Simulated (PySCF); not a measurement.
Cubic BN: Hartree–Fock at its full settings (correlation-consistent Gaussian bases with GTH-HF pseudopotentials: double zeta on a 4×4×4 k-mesh, plus the steps to triple and quadruple zeta on 2×2×2) and at cheaper ones, in a cell of 2 atoms.

```tsv
level and setting	band gap (eV)
Hartree–Fock (PySCF)	13.95
Hartree–Fock/6-31G* (PySCF)	14.00
Hartree–Fock/GTH-DZVP (PySCF)	14.09
Hartree–Fock/GTH-SZV (PySCF)	17.68
Hartree–Fock/STO-3G (PySCF)	18.42
```

Largest shifts from the full settings: band gap +4.47 eV (Hartree–Fock/STO-3G), against a difference of +7.75 eV of the full result from the reference 6.2 eV (measured, 300 K, no zero-point or thermal correction; as tabulated in arXiv:1206.3780).

The full settings aren't shown to be converged themselves.

Cells: Hartree–Fock at the measured cell; Hartree–Fock/6-31G* at the measured cell; Hartree–Fock/GTH-DZVP at the measured cell; Hartree–Fock/GTH-SZV at the measured cell; Hartree–Fock/STO-3G at the measured cell.

Run with cheap settings on purpose, which may leave them unconverged: Hartree–Fock/6-31G*, Hartree–Fock/GTH-DZVP, Hartree–Fock/GTH-SZV, Hartree–Fock/STO-3G.
